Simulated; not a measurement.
**Magnetic moment of hcp Co: levels of theory against measurement**

Reference value: 1.57 μB (measured, temperature not stated, spin, per atom, our sources range from 1.52 to 1.58; as tabulated in Fu and Singh (2018), arXiv:1808.09261).

Problem. What do LDA, BLYP, PBE, RPBE, PBE-D4, r²SCAN, r²SCAN-D4, LC-ωPBE, Hartree–Fock give, and how far is each from the reference?

Solution. 
```json
[
 {"level (code)": "LDA", "value (μB)": "1.51", "cell (Å³/atom)": "10.01", "difference (μB)": "-0.06"},
 {"level (code)": "BLYP", "value (μB)": "1.61", "cell (Å³/atom)": "11.08", "difference (μB)": "+0.04"},
 {"level (code)": "PBE", "value (μB)": "1.62", "cell (Å³/atom)": "10.86", "difference (μB)": "+0.05"},
 {"level (code)": "RPBE", "value (μB)": "1.64", "cell (Å³/atom)": "11.08", "difference (μB)": "+0.07"},
 {"level (code)": "PBE-D4", "value (μB)": "1.59", "cell (Å³/atom)": "10.57", "difference (μB)": "+0.02"},
 {"level (code)": "r²SCAN", "value (μB)": "1.76", "cell (Å³/atom)": "10.64", "difference (μB)": "+0.19"},
 {"level (code)": "r²SCAN-D4", "value (μB)": "1.74", "cell (Å³/atom)": "10.55", "difference (μB)": "+0.17"},
 {"level (code)": "LC-ωPBE", "value (μB)": "1.73", "cell (Å³/atom)": "10.63", "difference (μB)": "+0.16"},
 {"level (code)": "Hartree–Fock", "value (μB)": "2.41", "cell (Å³/atom)": "10.63", "difference (μB)": "+0.84"}
]
```

Once the reference is moved by up to 0.10 μB (a margin picked here for doubts on the reference and the settings, and for temperature and zero-point motion) and values within 0.02 μB count as equal, the nearest can be PBE-D4 (+0.02 μB), BLYP (+0.04 μB), PBE (+0.05 μB), LDA (-0.06 μB) or RPBE (+0.07 μB). Farthest off among them: Hartree–Fock (+0.84 μB). Within 0.4 μB: LDA, BLYP, PBE, RPBE, PBE-D4, r²SCAN, r²SCAN-D4, LC-ωPBE.

Computed moments are spin moments: for ferromagnetic elements the cell's total per atom, else within a sphere about the site; measured ones can hold an orbital part. Other magnetic orders were not compared. Spin-polarised runs: LDA (parallel moments), BLYP (parallel moments), PBE (parallel moments), RPBE (parallel moments), PBE-D4 (parallel moments), r²SCAN (parallel moments), r²SCAN-D4 (parallel moments), LC-ωPBE (parallel moments), Hartree–Fock (parallel moments). LC-ωPBE, Hartree–Fock: exact exchange on metals is sensitive to the k mesh and can open a false gap. Hartree–Fock: the PAW data were made under another functional than the one run. Values are at the level's own relaxed cell; BLYP at the measured cell; RPBE at the measured cell; LC-ωPBE at the r²SCAN cell; Hartree–Fock at the r²SCAN cell. Cutoffs and k meshes differ between the levels. The program's density-functional and Hartree–Fock values are scalar-relativistic unless marked +SOC, with PAW data made under PBE.

Differences are worked out from the printed values.

The program is a code for electronic structure.
